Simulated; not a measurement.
# PHS (singlet): correlated methods under varied settings at distance P1–S2 = 1.743 Å

What do other methods and options give for PHS (singlet) at this geometry, and how long do they take?

Method: the settings change from run to run; program: unnamed code, Gaussian basis.

30 further runs of the same task are left out: 2 for a mislabelled method, 2 for a known fault of the program, 22 that didn't finish, 4 set aside as unsound or not needed.

**1. The system**

The geometry derives from a PBE0/def2-TZVP stationary point (not a proven minimum). One bond is set to the value named and the two fragments are kept rigid.

3 atoms, charge 0, spin multiplicity 1.

Atoms are counted from 1 here; the program's logs count them from 0.

Bond lengths: P1–S2 1.743 Å, S2–H3 1.372 Å. Angles: P1–S2–H3 106.9°.

As a file:

| atom | x (Å) | y (Å) | z (Å) |
| --- | --- | --- | --- |
| P1 | 0.00000 | 0.03125 | 0.90604 |
| S2 | 0.00000 | -0.06852 | -0.83410 |
| H3 | 0.00000 | 1.21957 | -1.30776 |

**2. CCSD(T) on RHF/cc-pVDZ**

Contents of in.yaml:

```yaml
crystal:
  periodic: [false, false, false]
  atoms:
    - {symbol: P, position_ang: [0.000000, 0.031250, 0.906042]}
    - {symbol: S, position_ang: [0.000000, -0.068523, -0.834100]}
    - {symbol: H, position_ang: [0.000000, 1.219565, -1.307755]}
basis:
  gaussian: {orbitals: cc-pVDZ}
magnetization: {spin_polarized: false}
correlation: {method: ccsd_t, electrons: valence}
accuracy: high
output: {forces: true}
```

The run is started by

```console
dft run in.yaml --threads 1 --pin off --events-out ev --progress --plain --max-ram 2393MiB
```

Log (excerpt; [...] marks lines left out):

```text
Functional definition: HF
  name "HF"
  cite "Fock, Z. Phys. 61, 126 (1930) doi:10.1007/BF01340294"
  parent pbe
[...]
854 factors; integrals over basis functions are off by at most 3.4e-9 eV
[...]
mean field -20102.54826255 eV, -738.7550226520 hartree, gradient 3.4e-8 eV, S^2 0.000000; 1 other end points of the search recorded, 0 dependent functions left out; unrestricted orbitals would lower it
determinant -20102.54826255 eV, -738.7550226520 hartree, with singles and doubles -20109.73017655 eV, -739.0189531234 hartree
determinant -20099.67009201 eV, -738.6492518357 hartree, with singles and doubles -20106.66271046 eV, -738.9062258240 hartree
10 core orbitals not correlated: weight in the atoms' cores, before any rotation towards them, 1.000 or more for the frozen orbitals, at most 0.000 for the correlated occupied ones
reference -20102.54826255 eV, -738.7550226520 hartree; 6, 6 occupied and 25, 25 virtual orbitals, 854 factors
second order -6.34243474 eV of doubles, -0.00000000 eV of singles
cycle   1  -7.18196433 eV  change   -5.0e-5 eV  update   6.3e-4
[...]
cycle  18  -7.18203691 eV  change   6.2e-10 eV  update  4.9e-10
perturbative correction -0.24838879 eV, -0.0091281198 hartree
[...]
Total energy: -20109.97868825 eV, -739.0280857601 hartree
Atom 0 at     0.000000     0.031250     0.906042 Å, force     0.000000     0.291635    11.576695 eV/Å
Atom 1 at     0.000000    -0.068523    -0.834100 Å, force    -0.000000    -1.060407   -10.791277 eV/Å
Atom 2 at     0.000000     1.219565    -1.307755 Å, force     0.000000     0.768772    -0.785418 eV/Å
Dipole moment:     0.000000     0.128050    -0.266394 e Å
```

Run time: 1.5 s. Hardware: 1 thread of Intel Xeon 6975P-C, shared host.

From the report: correlation -7.4304 eV; T1 0.019; largest double amplitude 0.08.

**3. NEVPT2(4,5)/cc-pVDZ**

Changes to in.yaml since step 2:

```diff
@@ -8,5 +8,4 @@
   gaussian: {orbitals: cc-pVDZ}
-magnetization: {spin_polarized: false}
-correlation: {method: ccsd_t, electrons: valence}
-accuracy: high
-output: {forces: true}
+hamiltonian: {pseudopotentials: {relativity: scalar}}
+correlation: {method: sc_nevpt2, electrons: all, active_space: {window: {electrons: 4, orbitals: 5}}}
+scf: {lower_state_search: off}
```

Same command.

Log (excerpt; [...] marks lines left out):

```text
Functional definition: HF
  name "HF"
  cite "Fock, Z. Phys. 61, 126 (1930) doi:10.1007/BF01340294"
  parent pbe
[...]
429 factors; integrals over basis functions are off by at most 1.5e-3 eV
[...]
mean field -20148.53728024 eV, -740.4450878797 hartree, gradient 9.7e-6 eV, S^2 0.000000; 0 other end points of the search recorded, 0 dependent functions left out
reference -20148.53728024 eV, -740.4450878797 hartree; 16, 16 occupied and 25, 25 virtual orbitals, 429 factors
state -20149.56773968 eV, -740.4829565658 hartree
state -20149.56773968 eV, -740.4829565658 hartree; corrected -20155.15139569 eV, -740.6881521392 hartree
Total energy: -20155.15139569 eV, -740.6881521392 hartree
Relativity: scalar
Checks for a lower state left out: stability, starts, cluster_reference, orbital_swaps, neighbouring_geometries, increment
```

It took 0.78 s on 1 thread of Intel Xeon 6975P-C, shared host.

From the report: 100 determinants; active occupations 1.97, 1.95, 0.04, 0.02, 0.02.

**4. CCSD on RHF/cc-pVTZ-DK**

Contents of in.yaml:

```yaml
crystal:
  periodic: [false, false, false]
  atoms:
    - {symbol: P, position_ang: [0.000000, 0.031250, 0.906042]}
    - {symbol: S, position_ang: [0.000000, -0.068523, -0.834100]}
    - {symbol: H, position_ang: [0.000000, 1.219565, -1.307755]}
basis:
  gaussian: {orbitals: cc-pVTZ-DK}
magnetization: {spin_polarized: false}
correlation: {method: ccsd, electrons: outside_noble_gas, diis_vectors: 2}
```

Launched as before.

Log (excerpt; [...] marks lines left out):

```text
Functional definition: HF
  name "HF"
  cite "Fock, Z. Phys. 61, 126 (1930) doi:10.1007/BF01340294"
  parent pbe
[...]
467 factors; integrals over basis functions are off by at most 1.1e-3 eV
[...]
mean field -20155.17908579 eV, -740.6891697319 hartree, gradient 2.2e-6 eV, S^2 0.000000; 1 other end points of the search recorded, 0 dependent functions left out; unrestricted orbitals would lower it
determinant -20155.17908579 eV, -740.6891697319 hartree, with singles and doubles -20164.45858975 eV, -741.0301852124 hartree
determinant -20152.33988704 eV, -740.5848311022 hartree, with singles and doubles -20161.69864159 eV, -740.9287589884 hartree
10 core orbitals not correlated: weight in the atoms' cores, before any rotation towards them, 1.000 or more for the frozen orbitals, at most 0.000 for the correlated occupied ones
reference -20155.17908579 eV, -740.6891697319 hartree; 6, 6 occupied and 66, 66 virtual orbitals, 467 factors
second order -8.35167001 eV of doubles, -0.00000000 eV of singles
cycle   1  -9.19491128 eV  change   -4.0e-1 eV  update   1.8e-2
[...]
cycle   9  -9.21104272 eV  change   -2.2e-6 eV  update   1.3e-5
Total energy: -20164.39012852 eV, -741.0276693084 hartree
Relativity: scalar
```

Run time: 1.1 s. Hardware: 1 thread of Intel Xeon 6975P-C, shared host.

From the report: correlation -9.2110 eV; T1 0.018; largest double amplitude 0.07.

**5. BCCD(T)/def2-SVPD**

Contents of in.yaml:

```yaml
crystal:
  periodic: [false, false, false]
  atoms:
    - {symbol: P, position_ang: [0.000000, 0.031250, 0.906042]}
    - {symbol: S, position_ang: [0.000000, -0.068523, -0.834100]}
    - {symbol: H, position_ang: [0.000000, 1.219565, -1.307755]}
basis:
  gaussian: {orbitals: def2-SVPD}
magnetization: {spin_polarized: true, initial_magnetization: 0}
hamiltonian: {xc: {name: PBE}}
correlation: {method: bccd_t, electrons: valence, diis_vectors: 12}
accuracy: high
scf: {lower_state_search: off}
```

Same command.

Log (excerpt; [...] marks lines left out):

```text
Functional definition: PBE
  name "PBE"
  cite "Perdew, Burke & Ernzerhof, Phys. Rev. Lett. 77, 3865 (1996) doi:10.1103/PhysRevLett.77.3865"
  parent pbe
[...]
1035 factors; integrals over basis functions are off by at most 3.4e-9 eV
[...]
mean field -20122.62527750 eV, -739.4928393428 hartree, gradient 1.8e-8 eV, S^2 0.000000; 0 other end points of the search recorded, 0 dependent functions left out
10 core orbitals not correlated: weight in the atoms' cores, before any rotation towards them, 1.000 or more for the frozen orbitals, at most 0.000 for the correlated occupied ones
reference -20095.82184145 eV, -738.5078312361 hartree; 6, 6 occupied and 43, 43 virtual orbitals, 1035 factors
second order -7.16154953 eV of doubles, -0.27158809 eV of singles
cycle   1  -7.66150805 eV  change   -2.3e-1 eV  update   7.4e-2
[...]
cycle  23  -7.94204726 eV  change   5.3e-10 eV  update   1.0e-9
perturbative correction -0.32597314 eV, -0.0119792919 hartree
Total energy: -20104.08986185 eV, -738.8116753816 hartree
Checks for a lower state left out: stability, starts, cluster_reference, orbital_swaps, neighbouring_geometries, increment
```

Run time: 3.8 s. Hardware: 1 thread of Intel Xeon 6975P-C, shared host; peak memory 0.32 GiB.

From the report: ⟨S²⟩ of the determinant 0.000 (pure singlet: 0.00); correlation -8.2680 eV; largest double amplitude 0.07.

**6. CCSD on UHF/cc-pVDZ**

Contents of in.yaml:

```yaml
crystal:
  periodic: [false, false, false]
  atoms:
    - {symbol: P, position_ang: [0.000000, 0.031250, 0.906042]}
    - {symbol: S, position_ang: [0.000000, -0.068523, -0.834100]}
    - {symbol: H, position_ang: [0.000000, 1.219565, -1.307755]}
basis:
  gaussian: {orbitals: cc-pVDZ}
magnetization: {spin_polarized: true, initial_magnetization: 0}
correlation: {method: ccsd, electrons: outside_noble_gas}
accuracy: high
scf: {lower_state_search: light}
```

Launched as before.

Log (excerpt; [...] marks lines left out):

```text
Functional definition: HF
  name "HF"
  cite "Fock, Z. Phys. 61, 126 (1930) doi:10.1007/BF01340294"
  parent pbe
[...]
854 factors; integrals over basis functions are off by at most 3.4e-9 eV
[...]
mean field -20102.76292213 eV, -738.7629112463 hartree, gradient 1.5e-8 eV, S^2 0.687689; 9 other end points of the search recorded, 0 dependent functions left out
determinant -20102.76292213 eV, -738.7629112463 hartree, with singles and doubles -20109.65261634 eV, -739.0161028385 hartree
determinant -20102.40879443 eV, -738.7498972934 hartree, with singles and doubles -20109.07043843 eV, -738.9947081948 hartree
determinant -20099.67009201 eV, -738.6492518357 hartree, with singles and doubles -20106.66763311 eV, -738.9064067281 hartree
determinant -20102.54826255 eV, -738.7550226519 hartree, with singles and doubles -20109.73028772 eV, -739.0189572088 hartree
10 core orbitals not correlated: weight in the atoms' cores, before any rotation towards them, 1.000 or more for the frozen orbitals, at most 0.000 for the correlated occupied ones
reference -20102.76292213 eV, -738.7629112463 hartree; 6, 6 occupied and 25, 25 virtual orbitals, 854 factors
second order -5.97130225 eV of doubles, -0.00000000 eV of singles
cycle   1  -6.89285698 eV  change   -3.2e-3 eV  update   1.1e-2
[...]
cycle  31  -6.94658673 eV  change   8.6e-10 eV  update  7.4e-10
Total energy: -20109.70950886 eV, -739.0181936000 hartree
```

Wall time 3.3 s (1 thread of Intel Xeon 6975P-C, shared host).

From the report: ⟨S²⟩ of the determinant 0.688 (pure singlet: 0.00); correlation -6.9466 eV; T1 0.093; largest double amplitude 0.06. The determinant is far from a pure spin state, so its energy mixes those of several spin states (harmless only where they are near-degenerate, as at dissociation).

**7. CCSD on UHF/cc-pVDZ**

Changes to in.yaml since step 6:

```diff
@@ -10,3 +10 @@
 correlation: {method: ccsd, electrons: outside_noble_gas}
-accuracy: high
-scf: {lower_state_search: light}
```

The command is unchanged.

Log (excerpt; [...] marks lines left out):

```text
Functional definition: HF
  name "HF"
  cite "Fock, Z. Phys. 61, 126 (1930) doi:10.1007/BF01340294"
  parent pbe
[...]
429 factors; integrals over basis functions are off by at most 1.5e-3 eV
[...]
mean field -20102.76283324 eV, -738.7629079796 hartree, gradient 1.8e-6 eV, S^2 0.687675; 9 other end points of the search recorded, 0 dependent functions left out
determinant -20102.76283324 eV, -738.7629079796 hartree, with singles and doubles -20109.65251682 eV, -739.0160991810 hartree
determinant -20102.40869749 eV, -738.7498937308 hartree, with singles and doubles -20109.07032511 eV, -738.9947040303 hartree
determinant -20099.67002936 eV, -738.6492495333 hartree, with singles and doubles -20106.66752494 eV, -738.9064027530 hartree
determinant -20102.54818967 eV, -738.7550199737 hartree, with singles and doubles -20109.73019180 eV, -739.0189536838 hartree
10 core orbitals not correlated: weight in the atoms' cores, before any rotation towards them, 1.000 or more for the frozen orbitals, at most 0.000 for the correlated occupied ones
reference -20102.76283324 eV, -738.7629079796 hartree; 6, 6 occupied and 25, 25 virtual orbitals, 429 factors
second order -5.97128488 eV of doubles, -0.00000000 eV of singles
cycle   1  -6.89284734 eV  change   -3.2e-3 eV  update   1.1e-2
[...]
cycle  12  -6.94658682 eV  change   -9.0e-6 eV  update   7.1e-6
Total energy: -20109.70942006 eV, -739.0181903368 hartree
```

It took 1.9 s on 1 thread of Intel Xeon 6975P-C, shared host.

From the report: ⟨S²⟩ of the determinant 0.688 (pure singlet: 0.00); correlation -6.9466 eV; T1 0.093; largest double amplitude 0.06. The determinant is far from a pure spin state, so its energy mixes those of several spin states (harmless only where they are near-degenerate, as at dissociation).

**8. MP2 on RHF/6-31G***

Contents of in.yaml:

```yaml
crystal:
  periodic: [false, false, false]
  atoms:
    - {symbol: P, position_ang: [0.000000, 0.031250, 0.906042]}
    - {symbol: S, position_ang: [0.000000, -0.068523, -0.834100]}
    - {symbol: H, position_ang: [0.000000, 1.219565, -1.307755]}
basis:
  gaussian: {orbitals: "6-31G*", fitting: {mean_field: def2-universal-jkfit}, point_charges: [{charge: -1.00, position_ang: [3.984, -0.700, -0.983]}]}
magnetization: {spin_polarized: false}
correlation: {method: mp2, electrons: outside_noble_gas}
accuracy: high
```

Same command.

Log:

```text
Functional definition: HF
  name "HF"
  cite "Fock, Z. Phys. 61, 126 (1930) doi:10.1007/BF01340294"
  parent pbe
  exchange = exact_x
  correlation = 0
274 factors; integrals over basis functions are off by at most 7.7e-2 eV
mean field evaluation 1: about -20100.9055 eV, gradient 1.2e1 eV
mean field evaluation 2: about -20101.4704 eV, gradient 5.2e0 eV
mean field evaluation 4: about -20101.5756 eV, gradient 4.4e-1 eV
mean field -20101.57801086 eV, -738.7193665603 hartree, gradient 2.3e-8 eV, S^2 0.000000; 0 other end points of the search recorded, 0 dependent functions left out; unrestricted orbitals would lower it
mean field evaluation 8: about -20101.6395 eV, gradient 5.0e0 eV
10 core orbitals not correlated: weight in the atoms' cores, before any rotation towards them, 1.000 or more for the frozen orbitals, at most 0.000 for the correlated occupied ones
reference -20101.57801086 eV, -738.7193665603 hartree; 6, 6 occupied and 24, 24 virtual orbitals, 274 factors
second order -5.80802572 eV of doubles, -0.00000000 eV of singles
Total energy: -20107.38603659 eV, -738.9328075688 hartree
```

Run time: 0.12 s. Hardware: 1 thread of Intel Xeon 6975P-C, shared host.

**9. CCSD(T) on RHF/def2-TZVP**

Contents of in.yaml:

```yaml
crystal:
  periodic: [false, false, false]
  atoms:
    - {symbol: P, position_ang: [0.000000, 0.031250, 0.906042]}
    - {symbol: S, position_ang: [0.000000, -0.068523, -0.834100]}
    - {symbol: H, position_ang: [0.000000, 1.219565, -1.307755]}
basis:
  gaussian: {orbitals: def2-TZVP}
magnetization: {spin_polarized: false}
correlation: {method: ccsd_t, electrons: outside_noble_gas}
output: {forces: true}
```

Launched as before.

Log (excerpt; [...] marks lines left out):

```text
Functional definition: HF
  name "HF"
  cite "Fock, Z. Phys. 61, 126 (1930) doi:10.1007/BF01340294"
  parent pbe
[...]
483 factors; integrals over basis functions are off by at most 1.2e-3 eV
[...]
mean field -20103.39771067 eV, -738.7862392946 hartree, gradient 4.4e-6 eV, S^2 0.000000; 1 other end points of the search recorded, 0 dependent functions left out; unrestricted orbitals would lower it
determinant -20103.39771067 eV, -738.7862392946 hartree, with singles and doubles -20112.49025330 eV, -739.1203840731 hartree
determinant -20100.51491934 eV, -738.6802986675 hartree, with singles and doubles -20109.70452956 eV, -739.0180106139 hartree
10 core orbitals not correlated: weight in the atoms' cores, before any rotation towards them, 1.000 or more for the frozen orbitals, at most 0.000 for the correlated occupied ones
reference -20103.39771067 eV, -738.7862392946 hartree; 6, 6 occupied and 64, 64 virtual orbitals, 483 factors
second order -8.12625905 eV of doubles, -0.00000000 eV of singles
cycle   1  -9.02087813 eV  change   -3.3e-1 eV  update   1.7e-2
[...]
cycle  11  -9.03638573 eV  change   -2.5e-7 eV  update   5.8e-7
perturbative correction -0.46656084 eV, -0.0171457946 hartree
[...]
Total energy: -20112.90065724 eV, -739.1354661397 hartree
Atom 0 at     0.000000     0.031250     0.906042 Å, force    -0.000000     0.209228     9.815756 eV/Å
Atom 1 at     0.000000    -0.068523    -0.834100 Å, force    -0.000000    -0.542830    -9.215430 eV/Å
Atom 2 at     0.000000     1.219565    -1.307755 Å, force     0.000000     0.333602    -0.600325 eV/Å
Dipole moment:    -0.000000     0.149290    -0.256757 e Å
```

Wall time 3.6 s (1 thread of Intel Xeon 6975P-C, shared host).

From the report: correlation -9.5029 eV; T1 0.017; largest double amplitude 0.07.

**10. NEVPT2(6,3)/cc-pVDZ**

Contents of in.yaml:

```yaml
crystal:
  periodic: [false, false, false]
  atoms:
    - {symbol: P, position_ang: [0.000000, 0.031250, 0.906042]}
    - {symbol: S, position_ang: [0.000000, -0.068523, -0.834100]}
    - {symbol: H, position_ang: [0.000000, 1.219565, -1.307755]}
basis:
  gaussian: {orbitals: cc-pVDZ}
correlation: {method: sc_nevpt2, electrons: outside_noble_gas, active_space: {window: {electrons: 6, orbitals: 3}}}
scf: {lower_state_search: light}
```

Same command.

Log:

```text
Functional definition: HF
  name "HF"
  cite "Fock, Z. Phys. 61, 126 (1930) doi:10.1007/BF01340294"
  parent pbe
  exchange = exact_x
  correlation = 0
429 factors; integrals over basis functions are off by at most 1.5e-3 eV
mean field evaluation 1: about -20101.9866 eV, gradient 1.1e1 eV
mean field evaluation 2: about -20101.9933 eV, gradient 1.1e1 eV
mean field evaluation 4: about -20102.5332 eV, gradient 1.5e0 eV
mean field evaluation 8: about -20102.5482 eV, gradient 2.9e-4 eV
mean field -20102.54818967 eV, -738.7550199737 hartree, gradient 9.5e-6 eV, S^2 0.000000; 0 other end points of the search recorded, 0 dependent functions left out; unrestricted orbitals would lower it
reference -20102.54818967 eV, -738.7550199737 hartree; 16, 16 occupied and 25, 25 virtual orbitals, 429 factors
state -20102.54818967 eV, -738.7550199737 hartree
state -20102.54818967 eV, -738.7550199737 hartree; corrected -20108.49338165 eV, -738.9735017491 hartree
WARN: 3 active orbitals are nearly empty or full. The corrections depend on them more than the energy does, and are more stable in an active space without them
Total energy: -20108.49338165 eV, -738.9735017491 hartree
```

Wall time 0.54 s (1 thread of Intel Xeon 6975P-C, shared host).

From the report: 1 determinant; active occupations 2.00, 2.00, 2.00. The report marks this result as in doubt.

**11. All runs side by side**

Where basis and cores are those of an earlier RCCSDT(Q)/cc-pVDZ run (-20110.0255 eV), and the state is the same kind, the miss against it is given. † marks a result that the program doubts.

| level | correlated | functions | energy (eV) | from RCCSDT(Q) (meV) | time |
| --- | --- | --- | --- | --- | --- |
| CCSD(T) on RHF/cc-pVDZ | valence | 41 | -20109.9787 | 46.8 | 1.5 s |
| NEVPT2(4,5)/cc-pVDZ (relativity set) | all | 41 | -20155.1514 |  | 0.78 s |
| CCSD on RHF/cc-pVTZ-DK | outside noble gas | 82 | -20164.3901 |  | 1.1 s |
| BCCD(T)/def2-SVPD (on PBE orbitals) | valence | 59 | -20104.0899 |  | 3.8 s |
| CCSD on UHF/cc-pVDZ | outside noble gas | 41 | -20109.7095 | 316.0 | 3.3 s |
| CCSD on UHF/cc-pVDZ | outside noble gas | 41 | -20109.7094 | 316.1 | 1.9 s |
| MP2 on RHF/6-31G* (beside a point charge) | outside noble gas | 40 | -20107.3860 |  | 0.12 s |
| CCSD(T) on RHF/def2-TZVP | outside noble gas | 80 | -20112.9007 |  | 3.6 s |
| NEVPT2(6,3)/cc-pVDZ † | outside noble gas | 41 | -20108.4934 | 1532.1 | 0.54 s |

**12. Results**

| quantity | value |
| --- | --- |
| runs | 9 |
| quickest | MP2 on RHF/6-31G* (beside a point charge), 0.12 s |
| slowest | BCCD(T)/def2-SVPD (on PBE orbitals), 3.8 s |

In words: Total energies in different bases, with other cores or another treatment of relativity can't be set against each other. BCCD(T)/def2-SVPD (on PBE orbitals) took 32 times as long as MP2 on RHF/6-31G* (beside a point charge); the jobs differ in more than the method. Among the correlated runs with a miss given, it spans +47 to +1532 meV.
